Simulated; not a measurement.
# BSiNH (quartet): one geometry, many settings

What do other methods and options give for BSiNH (quartet) at this geometry, and how long do they take?

Method: the settings change from run to run; program: unnamed code, Gaussian basis.

18 further runs of the same task are left out: 8 that didn't finish, 10 set aside as unsound or not needed. Runs told in other sessions of the task aren't counted.

## Step 1: What is computed

The geometry is a PBE0/def2-TZVP stationary point (not a proven minimum).

4 atoms, charge 0, spin multiplicity 4.

Atoms are counted from 1 here; the program's logs count them from 0.

Bond lengths: B1–Si2 1.920 Å, Si2–N3 1.668 Å, Si2–H4 1.486 Å. Angles: B1–Si2–N3 121.8°, B1–Si2–H4 115.6°, N3–Si2–H4 122.6°.

## Step 2: CASCI(5,6)/6-31G

The input, in.yaml:

```yaml
crystal:
  periodic: [false, false, false]
  atoms:
    - {symbol: B, position_ang: [0.000000, -0.564500, 1.717940]}
    - {symbol: Si, position_ang: [0.000000, 0.370053, 0.040934]}
    - {symbol: N, position_ang: [0.000000, -0.439646, -1.417676]}
    - {symbol: H, position_ang: [0.000000, 1.852957, 0.133591]}
basis:
  gaussian: {orbitals: 6-31G}
magnetization: {spin_polarized: false, initial_magnetization: 3}
correlation: {active_space: {window: {electrons: 5, orbitals: 6}, fixed_orbitals: true}}
output: {forces: true}
```

Launch:

```
$ dft run in.yaml --threads 1 --pin off --events-out ev --progress --plain --max-ram 2393MiB
```

Log:

```text
Functional definition: HF
  name "HF"
  cite "Fock, Z. Phys. 61, 126 (1930) doi:10.1007/BF01340294"
  parent pbe
  exchange = exact_x
  correlation = 0
430 factors; integrals over basis functions are off by at most 2.0e-4 eV
mean field evaluation 1: about -10017.0454 eV, gradient 2.8e1 eV
mean field evaluation 2: about -10017.1254 eV, gradient 2.8e1 eV
mean field evaluation 4: about -10020.5639 eV, gradient 1.4e1 eV
mean field evaluation 8: about -10022.4402 eV, gradient 3.5e-1 eV
mean field evaluation 16: about -10022.4618 eV, gradient 3.5e-5 eV
mean field evaluation 32: about -10021.1628 eV, gradient 7.2e-4 eV
mean field evaluation 64: about -10021.3477 eV, gradient 3.0e-3 eV
mean field evaluation 96: about -10022.4136 eV, gradient 2.9e-1 eV
mean field evaluation 128: about -10014.2308 eV, gradient 3.1e1 eV
mean field evaluation 160: about -10022.3098 eV, gradient 8.6e-6 eV
mean field evaluation 192: about -10022.4618 eV, gradient 2.3e-4 eV
mean field -10022.46183306 eV, -368.3186788962 hartree, gradient 2.2e-6 eV, S^2 3.750000; 13 other end points of the search recorded, 0 dependent functions left out
reference -10022.46183306 eV, -368.3186788962 hartree; 15, 12 occupied and 18, 21 virtual orbitals, 430 factors
state -10023.27180964 eV, -368.3484449866 hartree
the calculation of the forces begins
Total energy: -10023.27180964 eV, -368.3484449866 hartree
Atom 0 at     0.000000    -0.564500     1.717940 Å, force     0.000000    -0.401464     0.631265 eV/Å
Atom 1 at     0.000000     0.370053     0.040934 Å, force     0.000000     1.673460     2.064987 eV/Å
Atom 2 at     0.000000    -0.439646    -1.417676 Å, force     0.000000    -1.194915    -2.464774 eV/Å
Atom 3 at     0.000000     1.852957     0.133591 Å, force    -0.000000    -0.077082    -0.231478 eV/Å
Dipole moment:    -0.000000     0.261309     0.541600 e Å
```

Wall time 1.2 s (1 thread of Arm Neoverse V2, shared host).

From the report: 45 determinants; active occupations 1.88, 1.00, 1.00, 1.00, 0.11, 0.00.

## Step 3: BCCD on UHF/6-31G*

The input, in.yaml:

```yaml
crystal:
  periodic: [false, false, false]
  atoms:
    - {symbol: B, position_ang: [0.000000, -0.564500, 1.717940]}
    - {symbol: Si, position_ang: [0.000000, 0.370053, 0.040934]}
    - {symbol: N, position_ang: [0.000000, -0.439646, -1.417676]}
    - {symbol: H, position_ang: [0.000000, 1.852957, 0.133591]}
basis:
  gaussian: {orbitals: "6-31G*", fitting: {mean_field: def2-universal-jkfit}}
magnetization: {spin_polarized: true, initial_magnetization: 3}
correlation: {method: bccd, electrons: outside_noble_gas}
scf: {omitted_lower_state_checks: [cluster_reference]}
```

Same command.

Log, cut to the lines that bear on the results:

```text
Functional definition: HF
  name "HF"
  cite "Fock, Z. Phys. 61, 126 (1930) doi:10.1007/BF01340294"
  parent pbe
[...]
298 factors; integrals over basis functions are off by at most 8.1e-2 eV
[...]
mean field -10025.26078149 eV, -368.4215383539 hartree, gradient 2.7e-6 eV, S^2 4.139728; 10 other end points of the search recorded, 0 dependent functions left out
7 core orbitals not correlated: weight in the atoms' cores, before any rotation towards them, 1.000 or more for the frozen orbitals, at most 0.000 for the correlated occupied ones
reference -10025.26078149 eV, -368.4215383539 hartree; 8, 5 occupied and 36, 39 virtual orbitals, 298 factors
second order -5.82464075 eV of doubles, -0.00000000 eV of singles
cycle   1  -6.60372900 eV  change   -7.8e-1 eV  update   1.0e-1
[...]
cycle  18  -7.17490505 eV  change    5.6e-7 eV  update   1.5e-5
Total energy: -10032.43568654 eV, -368.6852112512 hartree
Checks for a lower state left out: cluster_reference
```

It took 2.7 s on 1 thread of Arm Neoverse V2, shared host.

From the report: ⟨S²⟩ of the determinant 4.140 (pure quartet: 3.75); correlation -7.1749 eV; largest double amplitude 0.08.

## Step 4: MP2 on ROHF/cc-pVDZ

The input, in.yaml:

```yaml
crystal:
  periodic: [false, false, false]
  atoms:
    - {symbol: B, position_ang: [0.000000, -0.564500, 1.717940]}
    - {symbol: Si, position_ang: [0.000000, 0.370053, 0.040934]}
    - {symbol: N, position_ang: [0.000000, -0.439646, -1.417676]}
    - {symbol: H, position_ang: [0.000000, 1.852957, 0.133591]}
basis:
  gaussian: {orbitals: cc-pVDZ, point_charges: [{charge: -1.00, position_ang: [3.475, 0.910, 0.266]}]}
magnetization: {spin_polarized: false, initial_magnetization: 3}
correlation: {method: mp2, electrons: all}
output: {forces: true}
```

Launched as before.

Log, cut to the lines that bear on the results:

```text
Functional definition: HF
  name "HF"
  cite "Fock, Z. Phys. 61, 126 (1930) doi:10.1007/BF01340294"
  parent pbe
[...]
496 factors; integrals over basis functions are off by at most 1.0e-3 eV
[...]
mean field -10025.52910586 eV, -368.4313990928 hartree, gradient 3.5e-6 eV, S^2 3.750000; 11 other end points of the search recorded, 0 dependent functions left out
[...]
unrestricted determinant -10026.14696330 eV, -368.4541049348 hartree, S^2 4.2700
reference -10025.52910586 eV, -368.4313990928 hartree; 15, 12 occupied and 36, 39 virtual orbitals, 496 factors
second order -7.22589121 eV of doubles, -0.11342998 eV of singles
[...]
Total energy: -10032.86842706 eV, -368.7011141719 hartree
Atom 0 at     0.000000    -0.564500     1.717940 Å, force    -0.094082    -0.394466     0.715153 eV/Å
Atom 1 at     0.000000     0.370053     0.040934 Å, force     0.942503     0.721919    -0.314851 eV/Å
Atom 2 at     0.000000    -0.439646    -1.417676 Å, force    -0.401112    -0.321637    -0.507802 eV/Å
Atom 3 at     0.000000     1.852957     0.133591 Å, force    -0.068581    -0.036467     0.010897 eV/Å
Dipole moment:     0.279200     0.369381     0.531308 e Å
```

Run time: 2.7 s. Hardware: 1 thread of Arm Neoverse V2, shared host.

## Step 5: MP2 on ROHF/cc-pVDZ

Edit in.yaml of step 4 so:

```diff
@@ -8,5 +8,4 @@
 basis:
-  gaussian: {orbitals: cc-pVDZ, point_charges: [{charge: -1.00, position_ang: [3.475, 0.910, 0.266]}]}
+  gaussian: {orbitals: cc-pVDZ}
 magnetization: {spin_polarized: false, initial_magnetization: 3}
-correlation: {method: mp2, electrons: all}
-output: {forces: true}
+correlation: {method: mp2, electrons: valence}
```

Same command.

Log, cut to the lines that bear on the results:

```text
Functional definition: HF
  name "HF"
  cite "Fock, Z. Phys. 61, 126 (1930) doi:10.1007/BF01340294"
  parent pbe
[...]
496 factors; integrals over basis functions are off by at most 1.0e-3 eV
[...]
mean field -10025.07804154 eV, -368.4148227845 hartree, gradient 2.1e-6 eV, S^2 3.750000; 15 other end points of the search recorded, 0 dependent functions left out
[...]
7 core orbitals not correlated: weight in the atoms' cores, before any rotation towards them, 1.000 or more for the frozen orbitals, at most 0.000 for the correlated occupied ones
reference -10025.07804154 eV, -368.4148227845 hartree; 8, 5 occupied and 36, 39 virtual orbitals, 496 factors
second order -7.02186341 eV of doubles, -0.12317719 eV of singles
Total energy: -10032.22308213 eV, -368.6773981832 hartree
```

It took 3.2 s on 1 thread of Arm Neoverse V2, shared host.

## Step 6: CCSDT(Q)/B on ROHF/STO-3G

Edit in.yaml of step 5 so:

```diff
@@ -8,4 +8,5 @@
 basis:
-  gaussian: {orbitals: cc-pVDZ}
+  gaussian: {orbitals: STO-3G}
 magnetization: {spin_polarized: false, initial_magnetization: 3}
-correlation: {method: mp2, electrons: valence}
+correlation: {method: ccsdt_q_b, electrons: valence}
+output: {forces: true}
```

Launched as before.

Log, cut to the lines that bear on the results:

```text
Functional definition: HF
  name "HF"
  cite "Fock, Z. Phys. 61, 126 (1930) doi:10.1007/BF01340294"
  parent pbe
[...]
355 factors; integrals over basis functions are off by at most 2.5e-8 eV
[...]
mean field -9905.23942913 eV, -364.0108350081 hartree, gradient 1.7e-6 eV, S^2 3.750000; 23 other end points of the search recorded, 0 dependent functions left out
[...]
determinant -9905.23942913 eV, -364.0108350081 hartree, with singles and doubles -9909.45191189 eV, -364.1656408943 hartree
determinant -9905.17203692 eV, -364.0083583900 hartree, with singles and doubles -9909.30211013 eV, -364.1601357812 hartree
determinant -9904.69720928 eV, -363.9909087963 hartree, with singles and doubles -9909.45763618 eV, -364.1658512580 hartree
determinant -9904.61040225 eV, -363.9877186968 hartree, with singles and doubles -9909.47587891 eV, -364.1665216659 hartree
[...]
7 core orbitals not correlated: weight in the atoms' cores, before any rotation towards them, 0.999 or more for the frozen orbitals, at most 0.000 for the correlated occupied ones
reference -9905.23942913 eV, -364.0108350081 hartree; 8, 5 occupied and 5, 8 virtual orbitals, 355 factors
second order -2.99681626 eV of doubles, -0.07847485 eV of singles
cycle   1  -3.51859036 eV  change   -4.3e-1 eV  update   1.4e-1
[...]
cycle  37  -4.39550805 eV  change    3.2e-8 eV  update   3.4e-8
perturbative correction -0.00802711 eV, -0.0002949908 hartree
[...]
Total energy: -9909.64296429 eV, -364.1726619402 hartree
Atom 0 at     0.000000    -0.564500     1.717940 Å, force     0.000000     0.436596    -0.734321 eV/Å
Atom 1 at     0.000000     0.370053     0.040934 Å, force    -0.000000     1.405941     3.475811 eV/Å
Atom 2 at     0.000000    -0.439646    -1.417676 Å, force     0.000000    -1.196615    -2.528490 eV/Å
Atom 3 at     0.000000     1.852957     0.133591 Å, force     0.000000    -0.645923    -0.212999 eV/Å
Dipole moment:     0.000000     0.137592     0.400818 e Å
```

It took 15 s on 1 thread of Arm Neoverse V2, shared host; peak memory 0.33 GiB.

From the report: correlation -4.4035 eV; T1 0.065; largest double amplitude 0.22.

## Step 7: CCSD/def2-mTZVP

Edit in.yaml of step 6 so:

```diff
@@ -8,5 +8,6 @@
 basis:
-  gaussian: {orbitals: STO-3G}
-magnetization: {spin_polarized: false, initial_magnetization: 3}
-correlation: {method: ccsdt_q_b, electrons: valence}
-output: {forces: true}
+  gaussian: {orbitals: def2-mTZVP}
+magnetization: {spin_polarized: true, initial_magnetization: 3}
+hamiltonian: {xc: {name: PBE}, pseudopotentials: {relativity: scalar}}
+correlation: {method: ccsd, electrons: outside_noble_gas}
+accuracy: high
```

Same command.

Log, cut to the lines that bear on the results:

```text
Functional definition: PBE
  name "PBE"
  cite "Perdew, Burke & Ernzerhof, Phys. Rev. Lett. 77, 3865 (1996) doi:10.1103/PhysRevLett.77.3865"
  parent pbe
[...]
1177 factors; integrals over basis functions are off by at most 3.7e-9 eV
[...]
mean field -10062.00702439 eV, -369.7719378730 hartree, gradient 3.2e-8 eV, S^2 3.777474; 12 other end points of the search recorded, 0 dependent functions left out
7 core orbitals not correlated: weight in the atoms' cores, before any rotation towards them, 1.000 or more for the frozen orbitals, at most 0.000 for the correlated occupied ones
reference -10040.44234397 eV, -368.9794504847 hartree; 8, 5 occupied and 48, 51 virtual orbitals, 1177 factors
second order -8.07582520 eV of doubles, -0.79442133 eV of singles
cycle   1  -8.14491724 eV  change    7.1e-1 eV  update   1.7e-1
[...]
cycle  36  -8.84318188 eV  change   7.1e-10 eV  update  9.7e-10
Total energy: -10049.28552585 eV, -369.3044314244 hartree
Relativity: scalar
```

It took 26 s on 1 thread of Arm Neoverse V2, shared host; peak memory 0.3 GiB.

From the report: ⟨S²⟩ of the determinant 3.777 (pure quartet: 3.75); correlation -8.8432 eV; T1 0.035; largest double amplitude 0.07. The orbitals are Kohn-Sham ones, so correlation energy and T1 don't compare with those on Hartree-Fock orbitals.

## Step 8: All runs side by side

| level | correlated | functions | energy (eV) | time |
| --- | --- | --- | --- | --- |
| CASCI(5,6)/6-31G |  | 33 | -10023.2718 | 1.2 s |
| BCCD on UHF/6-31G* | outside noble gas | 51 | -10032.4357 | 2.7 s |
| MP2 on ROHF/cc-pVDZ (beside a point charge) | all | 51 | -10032.8684 | 2.7 s |
| MP2 on ROHF/cc-pVDZ | valence | 51 | -10032.2231 | 3.2 s |
| CCSDT(Q)/B on ROHF/STO-3G | valence | 20 | -9909.6430 | 15 s |
| CCSD/def2-mTZVP (on PBE orbitals, relativity set) | outside noble gas | 63 | -10049.2855 | 26 s |

## Step 9: What came out

| quantity | value |
| --- | --- |
| runs | 6 |
| quickest | CASCI(5,6)/6-31G, 1.2 s |
| slowest | CCSD/def2-mTZVP (on PBE orbitals, relativity set), 26 s |

What this shows: Total energies in different bases, with other cores or another treatment of relativity can't be set against each other. CCSD/def2-mTZVP (on PBE orbitals, relativity set) took 22 times as long as CASCI(5,6)/6-31G; the jobs differ in more than the method.
